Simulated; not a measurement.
**H₂Cl (doublet): trial inputs and their diagnosis at distance H1–H2 along a hydrogen transfer = 1.061 Å**

2 inputs are run for H₂Cl (doublet) as typed; the log has to tell whether the result can be used and what must change.

Computed with an electronic-structure code, Gaussian basis. Level: the settings change from run to run.

## Step 1: What is computed

The geometry derives from fragments relaxed apart (PBE0/def2-TZVP) and kept rigid, so it is no stationary point. A hydrogen atom is moved between rigid fragments.

3 atoms, charge 0, spin multiplicity 2.

Atoms are counted from 1 here; the program's logs count them from 0.

Bond lengths: H2–Cl3 1.350 Å.

## Step 2: Attempt 1

Input file in.yaml:

```yaml
crystal:
  periodic: [false, false, false]
  atoms:
    - {symbol: H, position_ang: [0.000000, 0.000000, -1.157333]}
    - {symbol: H, position_ang: [0.000000, 0.000000, -0.096333]}
    - {symbol: Cl, position_ang: [0.000000, 0.000000, 1.253667]}
basis:
  gaussian: {orbitals: 6-31G}
magnetization: {spin_polarized: false, initial_magnetization: 1}
correlation: {method: fic_mrcisd_q, electrons: outside_noble_gas, active_space: {window: {electrons: 3, orbitals: 3}, states: [{multiplicity: 2, weights: [1, 1]}], root: 2}}
```

Launch:

```sh
> dft run in.yaml --threads 1 --pin off --events-out ev --progress --plain --max-ram 2393MiB
```

What it wrote:

```text
Error: the active space averages no state 2, counted from zero
```

Wall time 0.03 s (1 thread of Intel Xeon Platinum 8375C at 2.90GHz, shared host).

**Diagnosis.** The run was refused. The root asked for lies beyond the states averaged. Cure: average more states or name a lower root.

## Step 3: Attempt 2

Input file in.yaml:

```yaml
crystal:
  periodic: [false, false, false]
  atoms:
    - {symbol: H, position_ang: [0.000000, 0.000000, -1.157333]}
    - {symbol: H, position_ang: [0.000000, 0.000000, -0.096333]}
    - {symbol: Cl, position_ang: [0.000000, 0.000000, 1.253667]}
basis:
  gaussian: {orbitals: 6-31G}
magnetization: {spin_polarized: false, initial_magnetization: 7}
correlation: {method: mp2, electrons: all}
```

Launched as before.

What it wrote, shortened:

```text
Functional definition: HF
  name "HF"
  cite "Fock, Z. Phys. 61, 126 (1930) doi:10.1007/BF01340294"
  parent pbe
[...]
206 factors; integrals over basis functions are off by at most 6.0e-4 eV
[...]
a density is far from that of the atoms, so the factors are made again for it
228 factors; integrals over basis functions are off by at most 3.3e-4 eV
[...]
mean field -12485.75534373 eV, -458.8430457330 hartree, gradient 6.8e-6 eV, S^2 15.750000; 7 other end points of the search recorded, 0 dependent functions left out
[...]
reference -12485.75534373 eV, -458.8430457330 hartree; 13, 6 occupied and 4, 11 virtual orbitals, 228 factors
second order -0.37070130 eV of doubles, -0.00923961 eV of singles
Total energy: -12486.13528464 eV, -458.8570083040 hartree
```

It took 0.42 s on 1 thread of Intel Xeon Platinum 8375C at 2.90GHz, shared host.

Diagnosis: The run converged, which proves nothing about the input. Far too many unpaired electrons are asked for. Its energy belongs to the state of multiplicity 8, not to the doublet that was meant. To mend it, set initial_magnetization to that of the wanted state.

## Step 4: How the runs ended

```
attempt                level      ended                                               cause    time
      1  MRCISD+Q(3,3)/6-31G    refused  the root asked for lies beyond the states averaged  0.03 s
      2    MP2 on ROHF/6-31G  converged       far too many unpaired electrons are asked for  0.42 s
```

1 refused, 1 converged. The input that converges on a wrong geometry or spin is the dangerous one: no error points at it, so geometry and ⟨S²⟩ have to be checked.
